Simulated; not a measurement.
# SiH₅ (doublet): correlated methods under varied settings at distance H1–H2 along a hydrogen transfer = 0.793 Å

What do other methods and options give for SiH₅ (doublet) at this geometry, and how long do they take?

Method: the settings change from run to run; program: unnamed code, Gaussian basis.

6 further runs of the same task are left out: 1 for a mislabelled method, 5 that didn't finish.

## Step 1: The geometry

The geometry derives from fragments relaxed apart (PBE0/def2-TZVP) and kept rigid, so it is no stationary point. A hydrogen atom is moved between rigid fragments.

6 atoms, charge 0, spin multiplicity 2.

Atoms are counted from 1 here; the program's logs count them from 0.

Bond lengths: H1–H2 0.793 Å, Si3–H4 1.486 Å, Si3–H5 1.486 Å, Si3–H6 1.486 Å. Angles: H4–Si3–H5 111.3°, H4–Si3–H6 111.3°, H5–Si3–H6 111.3°.

## Step 2: CASCI(3,3)/def2-mTZVP

File in.yaml:

```yaml
crystal:
  periodic: [false, false, false]
  atoms:
    - {symbol: H, position_ang: [-2.429969, 0.000000, -0.000001]}
    - {symbol: H, position_ang: [-1.636969, 0.000000, -0.000001]}
    - {symbol: Si, position_ang: [0.088031, 0.000000, 0.000000]}
    - {symbol: H, position_ang: [0.538005, -1.416253, 0.000001]}
    - {symbol: H, position_ang: [0.538006, 0.708126, -1.226511]}
    - {symbol: H, position_ang: [0.538004, 0.708127, 1.226511]}
basis:
  gaussian: {orbitals: def2-mTZVP}
magnetization: {spin_polarized: false, initial_magnetization: 1}
correlation: {active_space: {window: {electrons: 3, orbitals: 3}, fixed_orbitals: true, states: [{multiplicity: 2, weights: [1, 1]}], root: 1}}
```

The run is started by

```sh
$ dft run in.yaml --threads 1 --pin off --events-out ev --progress --plain --max-ram 2393MiB
```

What it wrote:

```text
Functional definition: HF
  name "HF"
  cite "Fock, Z. Phys. 61, 126 (1930) doi:10.1007/BF01340294"
  parent pbe
  exchange = exact_x
  correlation = 0
637 factors; integrals over basis functions are off by at most 1.6e-7 eV
mean field evaluation 1: about -7937.0852 eV, gradient 9.8e0 eV
mean field evaluation 2: about -7937.0843 eV, gradient 9.8e0 eV
mean field evaluation 4: about -7937.7856 eV, gradient 4.0e-1 eV
mean field evaluation 8: about -7937.7872 eV, gradient 1.6e-4 eV
mean field -7937.78719582 eV, -291.7082990210 hartree, gradient 1.4e-6 eV, S^2 0.750000; 0 other end points of the search recorded, 0 dependent functions left out
reference -7937.78719582 eV, -291.7082990210 hartree; 10, 9 occupied and 27, 28 virtual orbitals, 637 factors
state -7937.80570482 eV, -291.7089792143 hartree
state -7932.43769573 eV, -291.5117085186 hartree
WARN: the results are in doubt because the space or a class takes a part of the degenerate orbitals at -13.3448 eV
Total energy: -7932.43769573 eV, -291.5117085186 hartree
In doubt: the space or a class takes a part of the degenerate orbitals at -13.3448 eV
```

Wall time 0.21 s (1 thread of Arm Neoverse V1, shared host).

From the report: 9 determinants; active occupations (of the averaged states) 2.00, 0.50, 0.50. Mind the lines of doubt at the end of the log.

## Step 3: HF/6-31++G**

in.yaml, as its differences from that of step 2:

```diff
@@ -10,4 +10,5 @@
 basis:
-  gaussian: {orbitals: def2-mTZVP}
-magnetization: {spin_polarized: false, initial_magnetization: 1}
-correlation: {active_space: {window: {electrons: 3, orbitals: 3}, fixed_orbitals: true, states: [{multiplicity: 2, weights: [1, 1]}], root: 1}}
+  gaussian: {orbitals: "6-31++G**"}
+magnetization: {spin_polarized: true, initial_magnetization: 1}
+hamiltonian: {xc: hf}
+output: {orbitals: {seedname: orbitals}}
```

The command is unchanged.

What it wrote:

```text
Functional definition: HF
  name "HF"
  cite "Fock, Z. Phys. 61, 126 (1930) doi:10.1007/BF01340294"
  parent pbe
  exchange = exact_x
  correlation = 0
474 factors; integrals over basis functions are off by at most 1.5e-3 eV
mean field evaluation 1: about -7936.8165 eV, gradient 7.9e0 eV
mean field evaluation 2: about -7936.8378 eV, gradient 7.9e0 eV
mean field evaluation 4: about -7937.6872 eV, gradient 7.1e-1 eV
mean field evaluation 8: about -7937.6984 eV, gradient 2.1e-3 eV
mean field -7937.69835339 eV, -291.7050341218 hartree, gradient 9.8e-6 eV, S^2 0.768209; 0 other end points of the search recorded, 0 dependent functions left out
reference -7937.69835339 eV, -291.7050341218 hartree; 10, 9 occupied and 43, 44 virtual orbitals, 474 factors
Total energy: -7937.69835339 eV, -291.7050341218 hartree
```

Wall time 0.27 s (1 thread of Arm Neoverse V1, shared host).

From the report: ⟨S²⟩ of the determinant 0.768 (pure doublet: 0.75).

## Step 4: CASSCF(3,3)/cc-pVDZ

in.yaml, as its differences from that of step 3:

```diff
@@ -10,5 +10,5 @@
 basis:
-  gaussian: {orbitals: "6-31++G**"}
-magnetization: {spin_polarized: true, initial_magnetization: 1}
-hamiltonian: {xc: hf}
-output: {orbitals: {seedname: orbitals}}
+  gaussian: {orbitals: cc-pVDZ}
+magnetization: {spin_polarized: false, initial_magnetization: 1}
+correlation: {active_space: {window: {electrons: 3, orbitals: 3}}}
+scf: {lower_state_search: off}
```

The command is unchanged.

What it wrote:

```text
Functional definition: HF
  name "HF"
  cite "Fock, Z. Phys. 61, 126 (1930) doi:10.1007/BF01340294"
  parent pbe
  exchange = exact_x
  correlation = 0
these checks for a lower state are left out or cut short: stability, starts, cluster_reference, orbital_swaps, neighbouring_geometries, increment
395 factors; integrals over basis functions are off by at most 1.5e-3 eV
mean field evaluation 1: about -7937.1826 eV, gradient 9.6e0 eV
mean field evaluation 2: about -7937.1837 eV, gradient 9.6e0 eV
mean field evaluation 4: about -7937.8187 eV, gradient 4.4e-1 eV
mean field evaluation 8: about -7937.8205 eV, gradient 2.8e-4 eV
mean field -7937.82054080 eV, -291.7095244263 hartree, gradient 1.4e-6 eV, S^2 0.750000; 0 other end points of the search recorded, 0 dependent functions left out
reference -7937.82054080 eV, -291.7095244263 hartree; 10, 9 occupied and 33, 34 virtual orbitals, 395 factors
state -7938.18980526 eV, -291.7230946449 hartree
Total energy: -7938.18980526 eV, -291.7230946449 hartree
Checks for a lower state left out: stability, starts, cluster_reference, orbital_swaps, neighbouring_geometries, increment
```

It took 0.33 s on 1 thread of Arm Neoverse V1, shared host.

From the report: 9 determinants; active occupations 1.98, 1.00, 0.02.

## Step 5: CCSD(T) on ROHF/cc-pVDZ

in.yaml, as its differences from that of step 4:

```diff
@@ -12,3 +12,3 @@
 magnetization: {spin_polarized: false, initial_magnetization: 1}
-correlation: {active_space: {window: {electrons: 3, orbitals: 3}}}
+correlation: {method: ccsd_t, electrons: valence}
 scf: {lower_state_search: off}
```

Same command.

What it wrote:

```text
Functional definition: HF
  name "HF"
  cite "Fock, Z. Phys. 61, 126 (1930) doi:10.1007/BF01340294"
  parent pbe
  exchange = exact_x
  correlation = 0
these checks for a lower state are left out or cut short: stability, starts, cluster_reference, orbital_swaps, neighbouring_geometries, increment
395 factors; integrals over basis functions are off by at most 1.5e-3 eV
mean field evaluation 1: about -7937.1826 eV, gradient 9.6e0 eV
mean field evaluation 2: about -7937.1837 eV, gradient 9.6e0 eV
mean field evaluation 4: about -7937.8187 eV, gradient 4.4e-1 eV
mean field evaluation 8: about -7937.8205 eV, gradient 2.8e-4 eV
mean field -7937.82054080 eV, -291.7095244263 hartree, gradient 1.4e-6 eV, S^2 0.750000; 0 other end points of the search recorded, 0 dependent functions left out
5 core orbitals not correlated: weight in the atoms' cores, before any rotation towards them, 1.000 or more for the frozen orbitals, at most 0.000 for the correlated occupied ones
reference -7937.82054080 eV, -291.7095244263 hartree; 5, 4 occupied and 33, 34 virtual orbitals, 395 factors
second order -3.57484336 eV of doubles, -0.07623493 eV of singles
cycle   1  -4.34574747 eV  change   -6.9e-1 eV  update   5.9e-2
cycle   2  -4.59188105 eV  change   -2.5e-1 eV  update   2.1e-2
cycle   3  -4.59997704 eV  change   -8.1e-3 eV  update   6.0e-3
cycle   4  -4.59901872 eV  change    9.6e-4 eV  update   1.9e-3
cycle   5  -4.59844518 eV  change    5.7e-4 eV  update   7.6e-4
cycle   6  -4.59845419 eV  change   -9.0e-6 eV  update   2.6e-4
cycle   7  -4.59855947 eV  change   -1.1e-4 eV  update   8.3e-5
cycle   8  -4.59857506 eV  change   -1.6e-5 eV  update   2.7e-5
cycle   9  -4.59856539 eV  change    9.7e-6 eV  update   7.2e-6
perturbative correction -0.08259074 eV, -0.0030351536 hartree
Total energy: -7942.50169693 eV, -291.8815537411 hartree
Checks for a lower state left out: stability, starts, cluster_reference, orbital_swaps, neighbouring_geometries, increment
```

Wall time 0.75 s (1 thread of Arm Neoverse V1, shared host).

From the report: correlation -4.6812 eV; T1 0.019; largest double amplitude 0.03.

## Step 6: CCSD on ROHF/6-31G

in.yaml, as its differences from that of step 5:

```diff
@@ -10,5 +10,5 @@
 basis:
-  gaussian: {orbitals: cc-pVDZ}
+  gaussian: {orbitals: 6-31G}
 magnetization: {spin_polarized: false, initial_magnetization: 1}
-correlation: {method: ccsd_t, electrons: valence}
-scf: {lower_state_search: off}
+correlation: {method: ccsd, electrons: all}
+accuracy: high
```

Same command.

What it wrote:

```text
Functional definition: HF
  name "HF"
  cite "Fock, Z. Phys. 61, 126 (1930) doi:10.1007/BF01340294"
  parent pbe
  exchange = exact_x
  correlation = 0
538 factors; integrals over basis functions are off by at most 4.2e-9 eV
mean field evaluation 1: about -7935.7361 eV, gradient 7.8e0 eV
mean field evaluation 2: about -7935.7386 eV, gradient 7.8e0 eV
mean field evaluation 4: about -7936.1485 eV, gradient 2.7e-1 eV
mean field evaluation 8: about -7936.1497 eV, gradient 2.2e-7 eV
mean field evaluation 16: about -7936.1497 eV, gradient 3.0e-8 eV
mean field -7936.14967456 eV, -291.6481212246 hartree, gradient 3.0e-8 eV, S^2 0.750000; 0 other end points of the search recorded, 0 dependent functions left out
reference -7936.14967456 eV, -291.6481212246 hartree; 10, 9 occupied and 13, 14 virtual orbitals, 538 factors
second order -1.99212387 eV of doubles, -0.07000242 eV of singles
cycle   1  -2.55478788 eV  change   -4.9e-1 eV  update   5.7e-2
cycle   2  -2.79490008 eV  change   -2.4e-1 eV  update   2.4e-2
cycle   3  -2.80163508 eV  change   -6.7e-3 eV  update   5.4e-3
cycle   4  -2.80283690 eV  change   -1.2e-3 eV  update   1.8e-3
cycle   5  -2.80258640 eV  change    2.5e-4 eV  update   6.3e-4
cycle   6  -2.80265985 eV  change   -7.3e-5 eV  update   2.2e-4
cycle   7  -2.80277030 eV  change   -1.1e-4 eV  update   6.0e-5
cycle   8  -2.80276189 eV  change    8.4e-6 eV  update   2.0e-5
cycle   9  -2.80275246 eV  change    9.4e-6 eV  update   6.9e-6
cycle  10  -2.80275562 eV  change   -3.2e-6 eV  update   2.2e-6
cycle  11  -2.80275635 eV  change   -7.2e-7 eV  update   6.8e-7
cycle  12  -2.80275597 eV  change    3.8e-7 eV  update   2.3e-7
cycle  13  -2.80275579 eV  change    1.9e-7 eV  update   7.1e-8
cycle  14  -2.80275580 eV  change   -1.7e-8 eV  update   2.6e-8
cycle  15  -2.80275580 eV  change    2.0e-9 eV  update   1.4e-8
cycle  16  -2.80275543 eV  change    3.7e-7 eV  update   7.8e-8
cycle  17  -2.80275531 eV  change    1.3e-7 eV  update   2.5e-8
cycle  18  -2.80275528 eV  change    2.1e-8 eV  update   6.7e-9
cycle  19  -2.80275528 eV  change   2.9e-10 eV  update   2.2e-9
Total energy: -7938.95242984 eV, -291.7511205815 hartree
```

Wall time 0.69 s (1 thread of Arm Neoverse V1, shared host).

From the report: correlation -2.8028 eV; T1 0.013; largest double amplitude 0.04.

## Step 7: CCSD(T) on ROHF/STO-3G

in.yaml, as its differences from that of step 6:

```diff
@@ -10,5 +10,6 @@
 basis:
-  gaussian: {orbitals: 6-31G}
+  gaussian: {orbitals: STO-3G}
 magnetization: {spin_polarized: false, initial_magnetization: 1}
-correlation: {method: ccsd, electrons: all}
+correlation: {method: ccsd_t, electrons: valence}
 accuracy: high
+scf: {lower_state_search: full}
```

Launched as before.

What it wrote:

```text
Functional definition: HF
  name "HF"
  cite "Fock, Z. Phys. 61, 126 (1930) doi:10.1007/BF01340294"
  parent pbe
  exchange = exact_x
  correlation = 0
223 factors; integrals over basis functions are off by at most 1.5e-8 eV
mean field evaluation 1: about -7846.1576 eV, gradient 6.5e0 eV
mean field evaluation 2: about -7846.1719 eV, gradient 6.5e0 eV
mean field evaluation 4: about -7846.5152 eV, gradient 4.0e-1 eV
mean field evaluation 8: about -7846.5174 eV, gradient 7.1e-6 eV
mean field evaluation 16: about -7846.5067 eV, gradient 4.0e-1 eV
mean field evaluation 32: about -7846.5174 eV, gradient 6.0e-9 eV
mean field -7846.51740528 eV, -288.3541960836 hartree, gradient 1.4e-8 eV, S^2 0.750000; 3 other end points of the search recorded, 0 dependent functions left out
mean field evaluation 64: about -7846.6471 eV, gradient 3.2e-4 eV
5 core orbitals not correlated: weight in the atoms' cores, before any rotation towards them, 1.000 or more for the frozen orbitals, at most 0.000 for the correlated occupied ones
reference -7846.51740528 eV, -288.3541960836 hartree; 5, 4 occupied and 4, 5 virtual orbitals, 223 factors
second order -1.35878373 eV of doubles, -0.05360168 eV of singles
cycle   1  -1.89334469 eV  change   -4.8e-1 eV  update   5.8e-2
cycle   2  -2.16762091 eV  change   -2.7e-1 eV  update   2.3e-2
cycle   3  -2.17066581 eV  change   -3.0e-3 eV  update   4.3e-3
cycle   4  -2.17371315 eV  change   -3.0e-3 eV  update   1.4e-3
cycle   5  -2.17305314 eV  change    6.6e-4 eV  update   3.2e-4
cycle   6  -2.17318500 eV  change   -1.3e-4 eV  update   1.2e-4
cycle   7  -2.17328076 eV  change   -9.6e-5 eV  update   3.8e-5
cycle   8  -2.17323322 eV  change    4.8e-5 eV  update   1.3e-5
cycle   9  -2.17324440 eV  change   -1.1e-5 eV  update   3.6e-6
cycle  10  -2.17324532 eV  change   -9.2e-7 eV  update   8.3e-7
cycle  11  -2.17324557 eV  change   -2.5e-7 eV  update   2.4e-7
cycle  12  -2.17324543 eV  change    1.4e-7 eV  update   6.4e-8
cycle  13  -2.17324546 eV  change   -3.0e-8 eV  update   2.1e-8
cycle  14  -2.17324545 eV  change    8.7e-9 eV  update   1.3e-8
cycle  15  -2.17324503 eV  change    4.2e-7 eV  update   7.1e-8
cycle  16  -2.17324483 eV  change    2.0e-7 eV  update   2.4e-8
cycle  17  -2.17324482 eV  change    1.2e-8 eV  update   4.3e-9
cycle  18  -2.17324482 eV  change   -2.3e-9 eV  update   1.6e-9
cycle  19  -2.17324482 eV  change  -7.2e-10 eV  update  5.4e-10
perturbative correction -0.01073198 eV, -0.0003943929 hartree
Total energy: -7848.70138209 eV, -288.4344557508 hartree
```

Run time: 0.3 s. Hardware: 1 thread of Arm Neoverse V1, shared host.

From the report: correlation -2.1840 eV; T1 0.015; largest double amplitude 0.07.

## Step 8: The runs in one table

Where basis and cores are those of an earlier UCCSDT(Q)/cc-pVDZ run (-7942.5240 eV), and the state is the same kind, the miss against it is given. † marks a result that the program doubts.

| level | correlated | functions | energy (eV) | from UCCSDT(Q) (meV) | time |
| --- | --- | --- | --- | --- | --- |
| CASCI(3,3)/def2-mTZVP (excited root 1 of an average) † |  | 37 | -7932.4377 |  | 0.21 s |
| HF/6-31++G** |  | 53 | -7937.6984 |  | 0.27 s |
| CASSCF(3,3)/cc-pVDZ |  | 43 | -7938.1898 | 4334.2 | 0.33 s |
| CCSD(T) on ROHF/cc-pVDZ | valence | 43 | -7942.5017 | 22.3 | 0.75 s |
| CCSD on ROHF/6-31G | all | 23 | -7938.9524 |  | 0.69 s |
| CCSD(T) on ROHF/STO-3G | valence | 14 | -7848.7014 |  | 0.3 s |

## Step 9: Outcome

```
quantity                                                           value
    runs                                                               6
quickest  CASCI(3,3)/def2-mTZVP (excited root 1 of an average) †, 0.21 s
 slowest                                 CCSD(T) on ROHF/cc-pVDZ, 0.75 s
```

In words: Total energies in different bases, with other cores or another treatment of relativity can't be set against each other. CCSD(T) on ROHF/cc-pVDZ took 4 times as long as CASCI(3,3)/def2-mTZVP (excited root 1 of an average) †; the jobs differ in more than the method. Hartree-Fock, CASSCF and CASCI lack dynamic correlation by design.
